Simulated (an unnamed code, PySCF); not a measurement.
Zinc-blende AlAs: properties by level of theory

Reference values: lattice constant a 5.649 Å (measured, static lattice: zero-point anharmonic expansion removed; as tabulated in Mejia-Rodriguez and Trickey (2018), arXiv:1807.09216); bulk modulus 75 GPa (measured, 0 K value with the zero-point phonon effect removed; as tabulated in Mejia-Rodriguez and Trickey (2018), arXiv:1807.09216); cohesive energy 3.82 eV/atom (measured, static lattice: zero-point vibration energy added, our sources range from 3.82 to 4.00; as tabulated in Mejia-Rodriguez and Trickey (2018), arXiv:1807.09216).

```
level (code)     lattice parameter a (Å)  bulk modulus (GPa)  cohesive energy (eV/atom)
---------------  -----------------------  ------------------  -------------------------
revPBE (unnamed code)                    5.761                64.4                       3.39
RPBE (unnamed code)                      5.772                63.4                       3.34
MP2 (PySCF)                        5.620                82.1                       4.19
```

Differences from the reference values (errors of the level alone only where the reference is corrected to a static lattice):

```json
[
 {"level": "revPBE", "lattice constant a (%)": "+1.98", "bulk modulus (%)": "-14.1"},
 {"level": "RPBE", "lattice constant a (%)": "+2.18", "bulk modulus (%)": "-15.5"},
 {"level": "MP2", "lattice constant a (%)": "-0.51", "bulk modulus (%)": "+9.5"}
]
```

Nearest: lattice constant a, MP2; bulk modulus, not ranked (one source).

The unnamed code's density-functional and Hartree–Fock values are scalar-relativistic unless marked +SOC, with PAW data made under PBE.

Differences are worked out from the printed values.

Free atoms are spin-polarised, in the lowest state found; at levels without +SOC their spin–orbit coupling is left out.

The computed numbers hold no vibrational or temperature effects.

The unnamed code is a first-principles code.
